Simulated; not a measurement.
# CH2Si (triplet): PBE, r2SCAN, PBE0, B3LYP, wB97M-V, HSE06 over vertical spin and charge gaps, cc-pVTZ, part 2 of 3

Gaussian basis; cc-pVTZ, all electrons in the functionals. Earlier steps stand in the parts before.

**13. PBE0, charge 0, singlet**

in.yaml reads:

```yaml
crystal:
  periodic: [false, false, false]
  atoms:
    - {symbol: Si, position_ang: [0.000000, 0.000000, 0.650177]}
    - {symbol: C, position_ang: [0.000000, 0.000000, -1.214577]}
    - {symbol: H, position_ang: [0.000000, -0.906814, -1.821841]}
    - {symbol: H, position_ang: [0.000000, 0.906814, -1.821841]}
basis:
  gaussian: {orbitals: cc-pVTZ}
magnetization: {spin_polarized: true, initial_magnetization: 0}
hamiltonian: {xc: {name: PBE0}}
output: {forces: true, orbitals: {seedname: orbitals}}
```

Command:

```
$ dft run in.yaml --threads 1 --pin off --events-out ev --progress --plain --max-ram 4096MiB --backend cpu
```

The log of the run, shortened:

```text
Functional definition: PBE0
  name "PBE0"
  cite "Adamo & Barone, J. Chem. Phys. 110, 6158 (1999) doi:10.1063/1.478522"
  cite "Perdew, Burke & Ernzerhof, Phys. Rev. Lett. 77, 3865 (1996) doi:10.1103/PhysRevLett.77.3865"
  parent pbe
[...]
577 factors; their error is unknown
[...]
mean field -8940.21384109 eV, -328.5467987654 hartree, gradient 1.8e-5 eV, S^2 0.000000; 3 other end points of the search recorded, 0 dependent functions left out
[...]
Total energy: -8940.21385982 eV, -328.5467994536 hartree
Atom 0 at     0.000000     0.000000     0.650177 Å, force    -0.000000    -0.000000    -3.626067 eV/Å
Atom 1 at     0.000000     0.000000    -1.214577 Å, force     0.000000    -0.000000     3.255723 eV/Å
Atom 2 at     0.000000    -0.906814    -1.821841 Å, force    -0.000000    -0.029700     0.185172 eV/Å
Atom 3 at     0.000000     0.906814    -1.821841 Å, force    -0.000000     0.029700     0.185172 eV/Å
Dipole moment:     0.000000     0.000000     0.079519 e Å
```

Wall time 3.5 s (1 thread of AMD EPYC 7R13, shared host).

From the report: ⟨S²⟩ of the determinant 0.000 (pure singlet: 0.00).

From charge 0, triplet: -1.084 eV.

**14. PBE0, charge 0, quintet**

in.yaml: that of step 13 with these lines changed.

```diff
@@ -9,4 +9,4 @@
   gaussian: {orbitals: cc-pVTZ}
-magnetization: {spin_polarized: true, initial_magnetization: 0}
+magnetization: {spin_polarized: true, initial_magnetization: 4}
 hamiltonian: {xc: {name: PBE0}}
-output: {forces: true, orbitals: {seedname: orbitals}}
+output: {orbitals: {seedname: orbitals}}
```

Command:

```
$ dft run in.yaml --threads 2 --pin off --events-out ev --progress --plain --max-ram 24576MiB --backend cuda --devices 0, --max-vram 18GiB
```

The log of the run, shortened:

```text
Functional definition: PBE0
  name "PBE0"
  cite "Adamo & Barone, J. Chem. Phys. 110, 6158 (1999) doi:10.1063/1.478522"
  cite "Perdew, Burke & Ernzerhof, Phys. Rev. Lett. 77, 3865 (1996) doi:10.1103/PhysRevLett.77.3865"
  parent pbe
[...]
577 factors; their error is unknown
[...]
mean field -8936.52854984 eV, -328.4113668099 hartree, gradient 2.6e-5 eV, S^2 6.004937; 0 other end points of the search recorded, 0 dependent functions left out
reference -8936.52857284 eV, -328.4113676553 hartree; 13, 9 occupied and 79, 83 virtual orbitals, 577 factors
Total energy: -8936.52857284 eV, -328.4113676553 hartree
```

It took 6.5 s on 1 × H100 (card shared with other runs) with 2 threads of AMD EPYC 7R13, shared host; peak host memory 0.78 GiB.

From the report: ⟨S²⟩ of the determinant 6.005 (pure quintet: 6.00).

From charge 0, triplet: +2.601 eV.

**15. PBE0, charge 1, doublet**

in.yaml: that of step 14 with these lines changed.

```diff
@@ -9,3 +9,4 @@
   gaussian: {orbitals: cc-pVTZ}
-magnetization: {spin_polarized: true, initial_magnetization: 4}
+total_charge: 1
+magnetization: {spin_polarized: true, initial_magnetization: 1}
 hamiltonian: {xc: {name: PBE0}}
```

Launched as before.

The log of the run, shortened:

```text
Functional definition: PBE0
  name "PBE0"
  cite "Adamo & Barone, J. Chem. Phys. 110, 6158 (1999) doi:10.1063/1.478522"
  cite "Perdew, Burke & Ernzerhof, Phys. Rev. Lett. 77, 3865 (1996) doi:10.1103/PhysRevLett.77.3865"
  parent pbe
[...]
577 factors; their error is unknown
[...]
mean field -8931.89257629 eV, -328.2409979243 hartree, gradient 2.0e-5 eV, S^2 0.754125; 4 other end points of the search recorded, 0 dependent functions left out
reference -8931.89259870 eV, -328.2409987481 hartree; 11, 10 occupied and 81, 82 virtual orbitals, 577 factors
Total energy: -8931.89259870 eV, -328.2409987481 hartree
```

It took 9.5 s on 1 × H100 (card shared with other runs) with 2 threads of AMD EPYC 7R13, shared host; peak host memory 0.77 GiB.

From the report: ⟨S²⟩ of the determinant 0.754 (pure doublet: 0.75).

From charge 0, triplet: +7.237 eV.

**16. PBE0, charge 1, quartet**

in.yaml: that of step 15 with these lines changed.

```diff
@@ -10,3 +10,3 @@
 total_charge: 1
-magnetization: {spin_polarized: true, initial_magnetization: 1}
+magnetization: {spin_polarized: true, initial_magnetization: 3}
 hamiltonian: {xc: {name: PBE0}}
```

Launched as before.

The log of the run, shortened:

```text
Functional definition: PBE0
  name "PBE0"
  cite "Adamo & Barone, J. Chem. Phys. 110, 6158 (1999) doi:10.1063/1.478522"
  cite "Perdew, Burke & Ernzerhof, Phys. Rev. Lett. 77, 3865 (1996) doi:10.1103/PhysRevLett.77.3865"
  parent pbe
[...]
577 factors; their error is unknown
[...]
mean field -8929.51357619 eV, -328.1535712834 hartree, gradient 1.9e-5 eV, S^2 3.754288; 1 other end points of the search recorded, 0 dependent functions left out
reference -8929.51360134 eV, -328.1535722076 hartree; 12, 9 occupied and 80, 83 virtual orbitals, 577 factors
Total energy: -8929.51360134 eV, -328.1535722076 hartree
```

It took 9 s on 1 × H100 (card shared with other runs) with 2 threads of AMD EPYC 7R13, shared host; peak host memory 0.78 GiB.

From the report: ⟨S²⟩ of the determinant 3.754 (pure quartet: 3.75).

From charge 0, triplet: +9.616 eV.

**17. B3LYP, charge 0, triplet**

in.yaml: that of step 16 with these lines changed.

```diff
@@ -9,5 +9,3 @@
   gaussian: {orbitals: cc-pVTZ}
-total_charge: 1
-magnetization: {spin_polarized: true, initial_magnetization: 3}
-hamiltonian: {xc: {name: PBE0}}
-output: {orbitals: {seedname: orbitals}}
+magnetization: {spin_polarized: true, initial_magnetization: 2}
+hamiltonian: {xc: {name: B3LYP}}
```

The command is unchanged.

The log of the run, shortened:

```text
Functional definition: B3LYP
  name "B3LYP"
  cite "Stephens, Devlin, Chabalowski & Frisch, J. Phys. Chem. 98, 11623 (1994) doi:10.1021/j100096a001"
  cite "Becke, Phys. Rev. A 38, 3098 (1988) doi:10.1103/PhysRevA.38.3098"
  cite "Lee, Yang & Parr, Phys. Rev. B 37, 785 (1988) doi:10.1103/PhysRevB.37.785"
  cite "Vosko, Wilk & Nusair, Can. J. Phys. 58, 1200 (1980) doi:10.1139/p80-159"
[...]
568 factors; their error is unknown
[...]
mean field -8944.45887751 eV, -328.7028009764 hartree, gradient 1.5e-5 eV, S^2 2.008294; 4 other end points of the search recorded, 0 dependent functions left out
reference -8944.45906011 eV, -328.7028076868 hartree; 12, 10 occupied and 80, 82 virtual orbitals, 568 factors
Total energy: -8944.45906011 eV, -328.7028076868 hartree
```

Wall time 9.5 s (1 × H100 (card shared with other runs) with 2 threads of AMD EPYC 7R13, shared host); peak host memory 0.78 GiB.

From the report: ⟨S²⟩ of the determinant 2.008 (pure triplet: 2.00).

**18. B3LYP, charge 0, singlet**

in.yaml: that of step 17 with these lines changed.

```diff
@@ -9,3 +9,3 @@
   gaussian: {orbitals: cc-pVTZ}
-magnetization: {spin_polarized: true, initial_magnetization: 2}
+magnetization: {spin_polarized: true, initial_magnetization: 0}
 hamiltonian: {xc: {name: B3LYP}}
```

Command:

```
$ dft run in.yaml --threads 1 --pin off --events-out ev --progress --plain --max-ram 4096MiB --backend cpu
```

The log of the run, shortened:

```text
Functional definition: B3LYP
  name "B3LYP"
  cite "Stephens, Devlin, Chabalowski & Frisch, J. Phys. Chem. 98, 11623 (1994) doi:10.1021/j100096a001"
  cite "Becke, Phys. Rev. A 38, 3098 (1988) doi:10.1103/PhysRevA.38.3098"
  cite "Lee, Yang & Parr, Phys. Rev. B 37, 785 (1988) doi:10.1103/PhysRevB.37.785"
  cite "Vosko, Wilk & Nusair, Can. J. Phys. 58, 1200 (1980) doi:10.1139/p80-159"
[...]
568 factors; their error is unknown
[...]
mean field -8945.68842514 eV, -328.7479860183 hartree, gradient 4.8e-6 eV, S^2 0.000000; 2 other end points of the search recorded, 0 dependent functions left out
reference -8945.68860194 eV, -328.7479925158 hartree; 11, 11 occupied and 81, 81 virtual orbitals, 568 factors
Total energy: -8945.68860194 eV, -328.7479925158 hartree
```

It took 1.9 s on 1 thread of AMD EPYC 7R13, shared host.

From the report: ⟨S²⟩ of the determinant 0.000 (pure singlet: 0.00).

From charge 0, triplet: -1.230 eV.

**19. B3LYP, charge 0, quintet**

in.yaml: that of step 18 with these lines changed.

```diff
@@ -9,3 +9,3 @@
   gaussian: {orbitals: cc-pVTZ}
-magnetization: {spin_polarized: true, initial_magnetization: 0}
+magnetization: {spin_polarized: true, initial_magnetization: 4}
 hamiltonian: {xc: {name: B3LYP}}
```

Command:

```
$ dft run in.yaml --threads 2 --pin off --events-out ev --progress --plain --max-ram 24576MiB --backend cuda --devices 0, --max-vram 18GiB
```

The log of the run, shortened:

```text
Functional definition: B3LYP
  name "B3LYP"
  cite "Stephens, Devlin, Chabalowski & Frisch, J. Phys. Chem. 98, 11623 (1994) doi:10.1021/j100096a001"
  cite "Becke, Phys. Rev. A 38, 3098 (1988) doi:10.1103/PhysRevA.38.3098"
  cite "Lee, Yang & Parr, Phys. Rev. B 37, 785 (1988) doi:10.1103/PhysRevB.37.785"
  cite "Vosko, Wilk & Nusair, Can. J. Phys. 58, 1200 (1980) doi:10.1139/p80-159"
[...]
568 factors; their error is unknown
[...]
mean field -8941.52775063 eV, -328.5950840503 hartree, gradient 2.4e-5 eV, S^2 6.004251; 0 other end points of the search recorded, 0 dependent functions left out
reference -8941.52793563 eV, -328.5950908491 hartree; 13, 9 occupied and 79, 83 virtual orbitals, 568 factors
Total energy: -8941.52793563 eV, -328.5950908491 hartree
```

It took 5.5 s on 1 × H100 (card shared with other runs) with 2 threads of AMD EPYC 7R13, shared host; peak host memory 0.78 GiB.

From the report: ⟨S²⟩ of the determinant 6.004 (pure quintet: 6.00).

From charge 0, triplet: +2.931 eV.

**20. B3LYP, charge 1, doublet**

in.yaml: that of step 19 with these lines changed.

```diff
@@ -9,3 +9,4 @@
   gaussian: {orbitals: cc-pVTZ}
-magnetization: {spin_polarized: true, initial_magnetization: 4}
+total_charge: 1
+magnetization: {spin_polarized: true, initial_magnetization: 1}
 hamiltonian: {xc: {name: B3LYP}}
```

Launched as before.

The log of the run, shortened:

```text
Functional definition: B3LYP
  name "B3LYP"
  cite "Stephens, Devlin, Chabalowski & Frisch, J. Phys. Chem. 98, 11623 (1994) doi:10.1021/j100096a001"
  cite "Becke, Phys. Rev. A 38, 3098 (1988) doi:10.1103/PhysRevA.38.3098"
  cite "Lee, Yang & Parr, Phys. Rev. B 37, 785 (1988) doi:10.1103/PhysRevB.37.785"
  cite "Vosko, Wilk & Nusair, Can. J. Phys. 58, 1200 (1980) doi:10.1139/p80-159"
[...]
568 factors; their error is unknown
[...]
mean field -8937.31403663 eV, -328.4402329170 hartree, gradient 1.5e-5 eV, S^2 0.752981; 2 other end points of the search recorded, 0 dependent functions left out
reference -8937.31422881 eV, -328.4402399796 hartree; 11, 10 occupied and 81, 82 virtual orbitals, 568 factors
Total energy: -8937.31422881 eV, -328.4402399796 hartree
```

It took 7.5 s on 1 × H100 (card shared with other runs) with 2 threads of AMD EPYC 7R13, shared host; peak host memory 0.78 GiB.

From the report: ⟨S²⟩ of the determinant 0.753 (pure doublet: 0.75).

From charge 0, triplet: +7.145 eV.

**21. B3LYP, charge 1, quartet**

in.yaml: that of step 20 with these lines changed.

```diff
@@ -10,3 +10,3 @@
 total_charge: 1
-magnetization: {spin_polarized: true, initial_magnetization: 1}
+magnetization: {spin_polarized: true, initial_magnetization: 3}
 hamiltonian: {xc: {name: B3LYP}}
```

Launched as before.

The log of the run, shortened:

```text
Functional definition: B3LYP
  name "B3LYP"
  cite "Stephens, Devlin, Chabalowski & Frisch, J. Phys. Chem. 98, 11623 (1994) doi:10.1021/j100096a001"
  cite "Becke, Phys. Rev. A 38, 3098 (1988) doi:10.1103/PhysRevA.38.3098"
  cite "Lee, Yang & Parr, Phys. Rev. B 37, 785 (1988) doi:10.1103/PhysRevB.37.785"
  cite "Vosko, Wilk & Nusair, Can. J. Phys. 58, 1200 (1980) doi:10.1139/p80-159"
[...]
568 factors; their error is unknown
[...]
mean field -8934.69870853 eV, -328.3441213821 hartree, gradient 1.8e-5 eV, S^2 3.753884; 1 other end points of the search recorded, 0 dependent functions left out
reference -8934.69890146 eV, -328.3441284722 hartree; 12, 9 occupied and 80, 83 virtual orbitals, 568 factors
Total energy: -8934.69890146 eV, -328.3441284722 hartree
```

It took 7.5 s on 1 × H100 (card shared with other runs) with 2 threads of AMD EPYC 7R13, shared host; peak host memory 0.78 GiB.

From the report: ⟨S²⟩ of the determinant 3.754 (pure quartet: 3.75).

From charge 0, triplet: +9.760 eV.

**22. wB97M-V, charge 0, triplet**

in.yaml: that of step 21 with these lines changed.

```diff
@@ -9,4 +9,4 @@
   gaussian: {orbitals: cc-pVTZ}
-total_charge: 1
-magnetization: {spin_polarized: true, initial_magnetization: 3}
-hamiltonian: {xc: {name: B3LYP}}
+magnetization: {spin_polarized: true, initial_magnetization: 2}
+hamiltonian: {xc: {name: wB97M-V}}
+output: {forces: true, orbitals: {seedname: orbitals}}
```

Launched as before.

The log of the run:

```text
Functional definition: wB97M-V
  name "wB97M-V"
  cite "Mardirossian & Head-Gordon, J. Chem. Phys. 144, 214110 (2016) doi:10.1063/1.4952647"
  cite "Becke, J. Chem. Phys. 107, 8554 (1997) doi:10.1063/1.475007"
  cite "Vydrov & Van Voorhis, J. Chem. Phys. 133, 244103 (2010) doi:10.1063/1.3521275"
  # Of w^i u^j: cxij and so on, Table III.
  parameter omega = 0.3/bohr
  parameter cx = 0.15
  parameter cx01 = 1.007
  parameter cx10 = 0.259
  parameter css00 = 0.443
  parameter css04 = -1.437
  parameter css10 = -4.535
  parameter css20 = -3.390
  parameter css43 = 4.278
  parameter cos00 = 1.000
  parameter cos10 = 1.358
  parameter cos20 = 2.924
  parameter cos21 = -8.812
  parameter cos60 = -1.390
  parameter cos61 = 9.142
  parameter b = 6.0
  parameter c = 0.01
  gx(w, u) = 1 - cx + cx01*u + cx10*w
  gss(w, u) = css00 + css04*u^4 + css10*w + css20*w^2 + css43*w^4*u^3
  gos(w, u) = cos00 + cos10*w + (cos20 + cos21*u)*w^2 + (cos60 + cos61*u)*w^6
  exchange = spin_sum(e_x_unif_sr(omega)*gx(b97_w, b97_u_x)) + cx*exact_x_sr(omega) + exact_x_lr(omega)
  correlation = spin_sum(e_c_pw_mod_same_spin*gss(b97_w, b97_u_same))
      + integral(e_c_pw_mod_opposite_spin*gos(b97_w_opposite, b97_u_opposite)) + vv10(b, c)
568 factors; their error is unknown
133 factors; integrals over basis functions are off by at most 1.0e-4 eV
mean field evaluation 1: about -8941.0299 eV, gradient 1.8e1 eV
mean field evaluation 2: about -8941.6832 eV, gradient 1.3e1 eV
mean field evaluation 4: about -8942.6014 eV, gradient 2.4e-1 eV
mean field evaluation 8: about -8942.6145 eV, gradient 6.4e-3 eV
mean field evaluation 16: about -8942.6145 eV, gradient 1.6e-5 eV
mean field -8942.61449144 eV, -328.6350210385 hartree, gradient 1.6e-5 eV, S^2 2.003687; 2 other end points of the search recorded, 0 dependent functions left out
the calculation of the forces begins
reference -8942.61452358 eV, -328.6350222198 hartree; 12, 10 occupied and 80, 82 virtual orbitals, 568 factors
Total energy: -8942.61452358 eV, -328.6350222198 hartree
Atom 0 at     0.000000     0.000000     0.650177 Å, force    -0.000000    -0.000000     0.032543 eV/Å
Atom 1 at     0.000000     0.000000    -1.214577 Å, force     0.000000     0.000000    -0.139156 eV/Å
Atom 2 at     0.000000    -0.906814    -1.821841 Å, force    -0.000000     0.106349     0.053307 eV/Å
Atom 3 at     0.000000     0.906814    -1.821841 Å, force    -0.000000    -0.106349     0.053307 eV/Å
Dipole moment:     0.000000     0.000000    -0.319526 e Å
```

Run time: 12 s. Hardware: 1 × H100 (card shared with other runs) with 2 threads of AMD EPYC 7R13, shared host; peak host memory 0.83 GiB.

From the report: ⟨S²⟩ of the determinant 2.004 (pure triplet: 2.00).

**23. wB97M-V, charge 0, singlet**

in.yaml: that of step 22 with these lines changed.

```diff
@@ -9,3 +9,3 @@
   gaussian: {orbitals: cc-pVTZ}
-magnetization: {spin_polarized: true, initial_magnetization: 2}
+magnetization: {spin_polarized: true, initial_magnetization: 0}
 hamiltonian: {xc: {name: wB97M-V}}
```

Command:

```
$ dft run in.yaml --threads 1 --pin off --events-out ev --progress --plain --max-ram 4096MiB --backend cpu
```

The log of the run, shortened:

```text
Functional definition: wB97M-V
  name "wB97M-V"
  cite "Mardirossian & Head-Gordon, J. Chem. Phys. 144, 214110 (2016) doi:10.1063/1.4952647"
  cite "Becke, J. Chem. Phys. 107, 8554 (1997) doi:10.1063/1.475007"
  cite "Vydrov & Van Voorhis, J. Chem. Phys. 133, 244103 (2010) doi:10.1063/1.3521275"
  # Of w^i u^j: cxij and so on, Table III.
[...]
  gx(w, u) = 1 - cx + cx01*u + cx10*w
[...]
Total energy: -8943.92778829 eV, -328.6832838078 hartree
Atom 0 at     0.000000     0.000000     0.650177 Å, force     0.000000     0.000000    -3.870149 eV/Å
Atom 1 at     0.000000     0.000000    -1.214577 Å, force     0.000000     0.000000     3.416616 eV/Å
Atom 2 at     0.000000    -0.906814    -1.821841 Å, force     0.000000     0.037774     0.226767 eV/Å
Atom 3 at     0.000000     0.906814    -1.821841 Å, force    -0.000000    -0.037774     0.226767 eV/Å
Dipole moment:     0.000000    -0.000000     0.142480 e Å
```

Wall time 8 s (1 thread of AMD EPYC 7R13, shared host); peak memory 0.25 GiB.

From the report: ⟨S²⟩ of the determinant 0.000 (pure singlet: 0.00).

From charge 0, triplet: -1.313 eV.

[end of part 2 of 3]
